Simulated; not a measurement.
# PH (singlet): one geometry, many settings

Aim: run PH (singlet) at one geometry under a spread of methods and options, and see what each costs and gives.

Computed with an electronic-structure code, Gaussian basis. Level: the settings change from run to run.

19 further runs of the same task are left out: 7 that didn't finish, 12 set aside as unsound or not needed.

## Step 1: The system

The geometry is a PBE0/def2-TZVP stationary point (not a proven minimum) of the parent state, kept for this charge and spin.

2 atoms, charge 0, spin multiplicity 1.

Atoms are counted from 1 here; the program's logs count them from 0.

Bond lengths: P1–H2 1.428 Å.

## Step 2: MP2 on UHF/cc-pVTZ-DK

The input, in.yaml:

```yaml
crystal:
  periodic: [false, false, false]
  atoms:
    - {symbol: P, position_ang: [0.000000, 0.000000, 0.000000]}
    - {symbol: H, position_ang: [0.000000, 0.000000, 1.428200]}
basis:
  gaussian: {orbitals: cc-pVTZ-DK}
magnetization: {spin_polarized: true, initial_magnetization: 0}
correlation: {method: mp2, electrons: outside_noble_gas}
scf: {lower_state_search: light}
output: {forces: true}
```

Command:

```sh
> dft run in.yaml --threads 1 --pin off --events-out ev --progress --plain --max-ram 2393MiB
```

The program printed:

```text
Functional definition: HF
  name "HF"
  cite "Fock, Z. Phys. 61, 126 (1930) doi:10.1007/BF01340294"
  parent pbe
  exchange = exact_x
  correlation = 0
268 factors; integrals over basis functions are off by at most 1.1e-3 eV
mean field evaluation 1: about -9307.1075 eV, gradient 5.0e0 eV
mean field evaluation 2: about -9307.1083 eV, gradient 5.0e0 eV
mean field evaluation 4: about -9307.3394 eV, gradient 3.1e-1 eV
mean field evaluation 8: about -9307.3403 eV, gradient 4.3e-4 eV
mean field evaluation 16: about -9308.9162 eV, gradient 4.4e-2 eV
mean field evaluation 32: about -9308.9163 eV, gradient 1.9e-3 eV
mean field evaluation 64: about -9308.9139 eV, gradient 4.1e-1 eV
mean field -9308.91630793 eV, -342.0963645065 hartree, gradient 3.1e-6 eV, S^2 1.035877; 7 other end points of the search recorded, 0 dependent functions left out
5 core orbitals not correlated: weight in the atoms' cores, before any rotation towards them, 1.000 or more for the frozen orbitals, at most 0.000 for the correlated occupied ones
reference -9308.91630793 eV, -342.0963645065 hartree; 3, 3 occupied and 40, 40 virtual orbitals, 268 factors
second order -2.81076779 eV of doubles, -0.00000000 eV of singles
the calculation of the forces begins
Total energy: -9311.72707572 eV, -342.1996583175 hartree
Relativity: scalar
Atom 0 at     0.000000     0.000000     0.000000 Å, force     0.000000     0.000000     0.197423 eV/Å
Atom 1 at     0.000000     0.000000     1.428200 Å, force    -0.000000    -0.000000    -0.197423 eV/Å
Dipole moment:    -0.000000    -0.000000     0.100325 e Å
```

Run time: 0.57 s. Hardware: 1 thread of Arm Neoverse V2, shared host.

From the report: ⟨S²⟩ of the determinant 1.036 (pure singlet: 0.00). The determinant is far from a pure spin state, so its energy mixes those of several spin states (harmless only where they are near-degenerate, as at dissociation).

## Step 3: MP2 on RHF/cc-pVDZ

The input, in.yaml:

```yaml
crystal:
  periodic: [false, false, false]
  atoms:
    - {symbol: P, position_ang: [0.000000, 0.000000, 0.000000]}
    - {symbol: H, position_ang: [0.000000, 0.000000, 1.428200]}
basis:
  gaussian: {orbitals: cc-pVDZ, fitting: {mean_field: def2-universal-jkfit}}
magnetization: {spin_polarized: false}
correlation: {method: mp2, electrons: valence}
scf: {lower_state_search: full}
```

Same command.

The program printed, cut to the lines that bear on the results:

```text
Functional definition: HF
  name "HF"
  cite "Fock, Z. Phys. 61, 126 (1930) doi:10.1007/BF01340294"
  parent pbe
[...]
146 factors; integrals over basis functions are off by at most 4.4e-1 eV
[...]
mean field -9284.80649363 eV, -341.2103451730 hartree, gradient 2.2e-6 eV, S^2 0.000000; 2 other end points of the search recorded, 0 dependent functions left out; unrestricted orbitals would lower it
[...]
unrestricted determinant -9286.35127594 eV, -341.2671148758 hartree, S^2 1.0242
5 core orbitals not correlated: weight in the atoms' cores, before any rotation towards them, 1.000 or more for the frozen orbitals, at most 0.000 for the correlated occupied ones
reference -9284.80649363 eV, -341.2103451730 hartree; 3, 3 occupied and 15, 15 virtual orbitals, 146 factors
second order -2.58527910 eV of doubles, -0.00000000 eV of singles
Total energy: -9287.39177273 eV, -341.3053524275 hartree
```

It took 0.09 s on 1 thread of Arm Neoverse V2, shared host.

## Step 4: CCSDT(Q)/B on UHF/cc-pVTZ-DK

The input, in.yaml:

```yaml
crystal:
  periodic: [false, false, false]
  atoms:
    - {symbol: P, position_ang: [0.000000, 0.000000, 0.000000]}
    - {symbol: H, position_ang: [0.000000, 0.000000, 1.428200]}
basis:
  gaussian: {orbitals: cc-pVTZ-DK}
magnetization: {spin_polarized: true, initial_magnetization: 0}
correlation: {method: ccsdt_q_b, electrons: valence, diis_vectors: 1}
```

Same command.

The program printed, cut to the lines that bear on the results:

```text
Functional definition: HF
  name "HF"
  cite "Fock, Z. Phys. 61, 126 (1930) doi:10.1007/BF01340294"
  parent pbe
[...]
505 factors; integrals over basis functions are off by at most 2.4e-7 eV
[...]
mean field -9308.91631081 eV, -342.0963646122 hartree, gradient 1.5e-6 eV, S^2 1.035877; 8 other end points of the search recorded, 0 dependent functions left out
determinant -9308.91631081 eV, -342.0963646122 hartree, with singles and doubles -9312.55271138 eV, -342.2299998684 hartree
determinant -9307.34031274 eV, -342.0384477513 hartree, with singles and doubles -9311.61846932 eV, -342.1956671058 hartree
5 core orbitals not correlated: weight in the atoms' cores, before any rotation towards them, 1.000 or more for the frozen orbitals, at most 0.000 for the correlated occupied ones
reference -9308.91631081 eV, -342.0963646122 hartree; 3, 3 occupied and 40, 40 virtual orbitals, 505 factors
second order -2.81077607 eV of doubles, -0.00000000 eV of singles
cycle   1  -3.30333546 eV  change   -4.9e-1 eV  update   6.4e-2
[...]
cycle  12  -4.06721990 eV  change    1.5e-7 eV  update   3.6e-8
perturbative correction -0.07412350 eV, -0.0027239883 hartree
WARN: the results are in doubt because among natural orbitals full CI differs from the method by +1.128 eV
Total energy: -9313.05765421 eV, -342.2485561748 hartree
Relativity: scalar
In doubt: among natural orbitals full CI differs from the method by +1.128 eV
```

It took 48 s on 1 thread of Arm Neoverse V2, shared host; peak memory 0.31 GiB.

From the report: ⟨S²⟩ of the determinant 1.036 (pure singlet: 0.00); correlation -4.1413 eV; T1 0.017; largest double amplitude 0.80. The determinant is far from a pure spin state, so its energy mixes those of several spin states (harmless only where they are near-degenerate, as at dissociation). The program marks this result as in doubt; its last lines say why.

## Step 5: The runs in one table

 † marks a result that the program doubts.

```tsv
level	correlated	functions	energy (eV)	time
MP2 on UHF/cc-pVTZ-DK	outside noble gas	48	-9311.7271	0.57 s
MP2 on RHF/cc-pVDZ	valence	23	-9287.3918	0.09 s
CCSDT(Q)/B on UHF/cc-pVTZ-DK †	valence	48	-9313.0577	48 s
```

## Step 6: Summary of results

```
quantity                                 value
    runs                                     3
quickest            MP2 on RHF/cc-pVDZ, 0.09 s
 slowest  CCSDT(Q)/B on UHF/cc-pVTZ-DK †, 48 s
```

What this shows: Total energies in different bases, with other cores or another treatment of relativity can't be set against each other. CCSDT(Q)/B on UHF/cc-pVTZ-DK † took 534 times as long as MP2 on RHF/cc-pVDZ; the jobs differ in more than the method.
